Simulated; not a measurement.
**BH₂+ (triplet): wave-function methods side by side, cc-pVTZ**

How much of the correlation energy of BH₂+ (triplet) does each wave-function method recover here?

Program: an electronic-structure code, Gaussian basis. Level of theory: cc-pVTZ, core rule «outside noble gas», up to 1 orbitals frozen. These are calculated values, not measurements.

To be run: UHF; CCSD(T) on ROHF; CCSD(T) on UHF; BCCD(T) on ROHF; CISD; CCSDT(Q) on ROHF; CCSDT(Q) on UHF; CASSCF and MRCISD+Q, 4 electrons in 6 orbitals; CASSCF and NEVPT2, 4 electrons in 6 orbitals; Full CI.

24 further runs of the same task are left out: 5 for a known fault of the program, 8 that didn't finish, 11 set aside as unsound or not needed.

## 1. What is computed

The geometry is a PBE0/def2-TZVP stationary point (not a proven minimum) of the parent state, kept for this charge and spin.

3 atoms, charge 1, spin multiplicity 3.

Atoms are counted from 1 here; the program's logs count them from 0.

Bond lengths: B1–H2 1.191 Å, B1–H3 1.191 Å. Angles: H2–B1–H3 129.4°.

In the tables R marks a restricted open-shell determinant and U an unrestricted one; 'valence' is the active space of 4 electrons in 6 orbitals; energies count from the table's Hartree-Fock row.

## 2. UHF

Input file in.yaml:

```yaml
crystal:
  periodic: [false, false, false]
  atoms:
    - {symbol: B, position_ang: [0.000000, -0.080006, 0.000000]}
    - {symbol: H, position_ang: [0.000000, 0.429067, -1.077008]}
    - {symbol: H, position_ang: [0.000000, 0.429067, 1.077008]}
basis:
  gaussian: {orbitals: cc-pVTZ}
total_charge: 1
magnetization: {spin_polarized: true, initial_magnetization: 2}
hamiltonian: {xc: hf}
output: {orbitals: {seedname: orbitals}}
```

Command:

```sh
$ dft run in.yaml --threads 1 --pin off --events-out ev --progress --plain --max-ram 2393MiB
```

Standard output:

```text
Functional definition: HF
  name "HF"
  cite "Fock, Z. Phys. 61, 126 (1930) doi:10.1007/BF01340294"
  parent pbe
  exchange = exact_x
  correlation = 0
373 factors; their error is unknown
mean field evaluation 1: about -687.4538 eV, gradient 7.6e0 eV
mean field evaluation 2: about -688.0014 eV, gradient 2.8e0 eV
mean field evaluation 4: about -688.1198 eV, gradient 2.1e-1 eV
mean field evaluation 8: about -688.1360 eV, gradient 2.0e-4 eV
mean field evaluation 16: about -678.6896 eV, gradient 2.6e1 eV
mean field evaluation 32: about -687.5487 eV, gradient 1.8e0 eV
mean field -688.13598494 eV, -25.2885310112 hartree, gradient 3.5e-5 eV, S^2 2.022227; 0 other end points of the search recorded, 0 dependent functions left out
reference -688.13598494 eV, -25.2885310112 hartree; 4, 2 occupied and 54, 56 virtual orbitals, 373 factors
Total energy: -688.13598494 eV, -25.2885310112 hartree
```

Wall time 0.18 s (1 thread of Arm Neoverse V2, shared host).

From the report: ⟨S²⟩ of the determinant 2.022 (pure triplet: 2.00).

## 3. CCSD(T) on ROHF

Changes to in.yaml since step 2:

```diff
@@ -9,4 +9,4 @@
 total_charge: 1
-magnetization: {spin_polarized: true, initial_magnetization: 2}
-hamiltonian: {xc: hf}
-output: {orbitals: {seedname: orbitals}}
+magnetization: {spin_polarized: false, initial_magnetization: 2}
+correlation: {method: ccsd_t, electrons: outside_noble_gas}
+output: {forces: true}
```

Same command.

Standard output (excerpt; [...] marks lines left out):

```text
Functional definition: HF
  name "HF"
  cite "Fock, Z. Phys. 61, 126 (1930) doi:10.1007/BF01340294"
  parent pbe
[...]
325 factors; integrals over basis functions are off by at most 7.8e-4 eV
[...]
mean field -687.93096095 eV, -25.2809965185 hartree, gradient 2.8e-6 eV, S^2 2.000000; 8 other end points of the search recorded, 0 dependent functions left out
[...]
determinant -687.93096095 eV, -25.2809965185 hartree, with singles and doubles -690.08633970 eV, -25.3602052268 hartree
determinant -687.93094424 eV, -25.2809959045 hartree, with singles and doubles -690.08656719 eV, -25.3602135869 hartree
determinant -686.59778977 eV, -25.2320033815 hartree, with singles and doubles -688.86514738 eV, -25.3153272366 hartree
determinant -687.93096095 eV, -25.2809965185 hartree, with singles and doubles -690.08648249 eV, -25.3602104742 hartree
determinant -687.93094424 eV, -25.2809959045 hartree, with singles and doubles -690.08664541 eV, -25.3602164614 hartree
1 core orbitals not correlated: weight in the atoms' cores, before any rotation towards them, 1.000 or more for the frozen orbitals, at most 0.000 for the correlated occupied ones
reference -687.93094424 eV, -25.2809959045 hartree; 3, 1 occupied and 54, 56 virtual orbitals, 325 factors
second order -1.59683598 eV of doubles, -0.11491868 eV of singles
cycle   1  -2.00277670 eV  change   -3.0e-1 eV  update   4.5e-2
[...]
cycle  12  -2.15570244 eV  change    3.8e-7 eV  update   2.1e-7
perturbative correction -0.04655515 eV, -0.0017108701 hartree
WARN: these amplitudes may be one of several solutions (largest doubles amplitude 0.07, level shift 0.17 eV)
[...]
Total energy: -690.13320183 eV, -25.3619273782 hartree
Atom 0 at     0.000000    -0.080006     0.000000 Å, force     0.000000    -4.855401    -0.000000 eV/Å
Atom 1 at     0.000000     0.429067    -1.077008 Å, force     0.000000     2.427700    -1.756979 eV/Å
Atom 2 at     0.000000     0.429067     1.077008 Å, force    -0.000000     2.427700     1.756979 eV/Å
Dipole moment:     0.000000     0.189469     0.000000 e Å
```

Wall time 3.8 s (1 thread of Arm Neoverse V2, shared host).

From the report: correlation -2.2023 eV; T1 0.025; largest double amplitude 0.07. The report flags that the cluster equations may have other roots.

## 4. CCSD(T) on UHF

Changes to in.yaml since step 3:

```diff
@@ -9,3 +9,3 @@
 total_charge: 1
-magnetization: {spin_polarized: false, initial_magnetization: 2}
+magnetization: {spin_polarized: true, initial_magnetization: 2}
 correlation: {method: ccsd_t, electrons: outside_noble_gas}
```

Launched as before.

Standard output (excerpt; [...] marks lines left out):

```text
Functional definition: HF
  name "HF"
  cite "Fock, Z. Phys. 61, 126 (1930) doi:10.1007/BF01340294"
  parent pbe
[...]
325 factors; integrals over basis functions are off by at most 7.8e-4 eV
[...]
mean field -688.13598471 eV, -25.2885310029 hartree, gradient 1.6e-6 eV, S^2 2.022227; 5 other end points of the search recorded, 0 dependent functions left out
determinant -688.13598471 eV, -25.2885310029 hartree, with singles and doubles -690.14532652 eV, -25.3623729522 hartree
determinant -686.72692020 eV, -25.2367488372 hartree, with singles and doubles -688.92778136 eV, -25.3176289930 hartree
1 core orbitals not correlated: weight in the atoms' cores, before any rotation towards them, 1.000 or more for the frozen orbitals, at most 0.000 for the correlated occupied ones
reference -688.13598471 eV, -25.2885310029 hartree; 3, 1 occupied and 54, 56 virtual orbitals, 325 factors
second order -1.47481113 eV of doubles, -0.00000000 eV of singles
cycle   1  -1.94245391 eV  change   -1.6e-1 eV  update   1.8e-2
[...]
cycle  10  -1.95628112 eV  change    5.4e-7 eV  update   5.2e-7
perturbative correction -0.04200694 eV, -0.0015437265 hartree
[...]
Total energy: -690.13427277 eV, -25.3619667344 hartree
Atom 0 at     0.000000    -0.080006     0.000000 Å, force    -0.000000    -4.853489     0.000000 eV/Å
Atom 1 at     0.000000     0.429067    -1.077008 Å, force     0.000000     2.426745    -1.756707 eV/Å
Atom 2 at     0.000000     0.429067     1.077008 Å, force     0.000000     2.426745     1.756706 eV/Å
Dipole moment:     0.000000     0.189544    -0.000000 e Å
```

Run time: 2.4 s. Hardware: 1 thread of Arm Neoverse V2, shared host.

From the report: ⟨S²⟩ of the determinant 2.022 (pure triplet: 2.00); correlation -1.9983 eV; T1 0.019; largest double amplitude 0.07.

## 5. BCCD(T) on ROHF

Changes to in.yaml since step 4:

```diff
@@ -9,4 +9,3 @@
 total_charge: 1
-magnetization: {spin_polarized: true, initial_magnetization: 2}
-correlation: {method: ccsd_t, electrons: outside_noble_gas}
-output: {forces: true}
+magnetization: {spin_polarized: false, initial_magnetization: 2}
+correlation: {method: bccd_t, electrons: outside_noble_gas}
```

Launched as before.

Standard output (excerpt; [...] marks lines left out):

```text
Functional definition: HF
  name "HF"
  cite "Fock, Z. Phys. 61, 126 (1930) doi:10.1007/BF01340294"
  parent pbe
[...]
325 factors; integrals over basis functions are off by at most 7.8e-4 eV
[...]
mean field -687.93096095 eV, -25.2809965185 hartree, gradient 2.8e-6 eV, S^2 2.000000; 8 other end points of the search recorded, 0 dependent functions left out
[...]
determinant -687.93096095 eV, -25.2809965185 hartree, with singles and doubles -690.08633970 eV, -25.3602052268 hartree
determinant -687.93094424 eV, -25.2809959045 hartree, with singles and doubles -690.08656719 eV, -25.3602135869 hartree
determinant -686.59778977 eV, -25.2320033815 hartree, with singles and doubles -688.86514738 eV, -25.3153272366 hartree
determinant -687.93096095 eV, -25.2809965185 hartree, with singles and doubles -690.08648249 eV, -25.3602104742 hartree
determinant -687.93094424 eV, -25.2809959045 hartree, with singles and doubles -690.08664541 eV, -25.3602164614 hartree
1 core orbitals not correlated: weight in the atoms' cores, before any rotation towards them, 1.000 or more for the frozen orbitals, at most 0.000 for the correlated occupied ones
reference -687.93094424 eV, -25.2809959045 hartree; 3, 1 occupied and 54, 56 virtual orbitals, 325 factors
second order -1.59683598 eV of doubles, -0.11491868 eV of singles
cycle   1  -2.15938811 eV  change   -3.7e-3 eV  update   1.9e-3
[...]
cycle   8  -2.15778070 eV  change   -1.4e-6 eV  update   9.7e-7
perturbative correction -0.04454925 eV, -0.0016371548 hartree
WARN: these amplitudes may be one of several solutions (largest doubles amplitude 0.07, level shift 0.17 eV)
Total energy: -690.13327420 eV, -25.3619300376 hartree
```

It took 2.5 s on 1 thread of Arm Neoverse V2, shared host.

From the report: correlation -2.2023 eV; largest double amplitude 0.07. The report flags that the cluster equations may have other roots.

## 6. CISD

Changes to in.yaml since step 5:

```diff
@@ -10,2 +10,2 @@
 magnetization: {spin_polarized: false, initial_magnetization: 2}
-correlation: {method: bccd_t, electrons: outside_noble_gas}
+correlation: {active_space: {ras: {orbitals: [1, 2, 54], electrons: 4, max_holes: 2, max_particles: 2}, fixed_orbitals: true}}
```

Launched as before.

Standard output:

```text
Functional definition: HF
  name "HF"
  cite "Fock, Z. Phys. 61, 126 (1930) doi:10.1007/BF01340294"
  parent pbe
  exchange = exact_x
  correlation = 0
325 factors; integrals over basis functions are off by at most 7.8e-4 eV
mean field evaluation 1: about -687.3904 eV, gradient 7.8e0 eV
mean field evaluation 2: about -687.3915 eV, gradient 7.8e0 eV
mean field evaluation 4: about -687.9254 eV, gradient 5.4e-1 eV
mean field evaluation 8: about -687.9309 eV, gradient 7.6e-4 eV
mean field evaluation 16: about -687.9310 eV, gradient 1.5e-2 eV
mean field evaluation 32: about -687.7484 eV, gradient 2.0e0 eV
mean field -687.93096095 eV, -25.2809965185 hartree, gradient 2.8e-6 eV, S^2 2.000000; 6 other end points of the search recorded, 0 dependent functions left out
reference -687.93096095 eV, -25.2809965185 hartree; 4, 2 occupied and 54, 56 virtual orbitals, 325 factors
state -690.09158030 eV, -25.3603978153 hartree
Total energy: -690.09158030 eV, -25.3603978153 hartree
```

Wall time 0.81 s (1 thread of Arm Neoverse V2, shared host).

From the report: 19,935 determinants.

## 7. CCSDT(Q) on ROHF

Changes to in.yaml since step 6:

```diff
@@ -10,2 +10,2 @@
 magnetization: {spin_polarized: false, initial_magnetization: 2}
-correlation: {active_space: {ras: {orbitals: [1, 2, 54], electrons: 4, max_holes: 2, max_particles: 2}, fixed_orbitals: true}}
+correlation: {method: ccsdt_q, electrons: outside_noble_gas}
```

Same command.

Standard output (excerpt; [...] marks lines left out):

```text
Functional definition: HF
  name "HF"
  cite "Fock, Z. Phys. 61, 126 (1930) doi:10.1007/BF01340294"
  parent pbe
[...]
684 factors; integrals over basis functions are off by at most 1.6e-7 eV
[...]
mean field -687.93096699 eV, -25.2809967405 hartree, gradient 2.6e-6 eV, S^2 2.000000; 8 other end points of the search recorded, 0 dependent functions left out
[...]
determinant -687.93096699 eV, -25.2809967405 hartree, with singles and doubles -690.08634447 eV, -25.3602054019 hartree
determinant -687.93095028 eV, -25.2809961264 hartree, with singles and doubles -690.08657198 eV, -25.3602137630 hartree
determinant -686.59779532 eV, -25.2320035854 hartree, with singles and doubles -688.86515184 eV, -25.3153274007 hartree
determinant -687.93096699 eV, -25.2809967405 hartree, with singles and doubles -690.08648674 eV, -25.3602106302 hartree
determinant -687.93095028 eV, -25.2809961264 hartree, with singles and doubles -690.08665016 eV, -25.3602166357 hartree
1 core orbitals not correlated: weight in the atoms' cores, before any rotation towards them, 1.000 or more for the frozen orbitals, at most 0.000 for the correlated occupied ones
reference -687.93095028 eV, -25.2809961264 hartree; 3, 1 occupied and 54, 56 virtual orbitals, 684 factors
second order -1.59684266 eV of doubles, -0.11491882 eV of singles
cycle   1  -2.00277298 eV  change   -3.0e-1 eV  update   4.7e-2
[...]
cycle  13  -2.21408910 eV  change    2.1e-7 eV  update   1.6e-7
perturbative correction -0.00053629 eV, -0.0000197084 hartree
WARN: these amplitudes may be one of several solutions (largest doubles amplitude 0.08, level shift 0.17 eV)
Total energy: -690.14557568 eV, -25.3623821086 hartree
```

It took 14 s on 1 thread of Arm Neoverse V2, shared host; peak memory 0.32 GiB.

From the report: correlation -2.2146 eV; T1 0.025; largest double amplitude 0.08. The report flags that the cluster equations may have other roots.

(Part 1 of 2 ends here.)
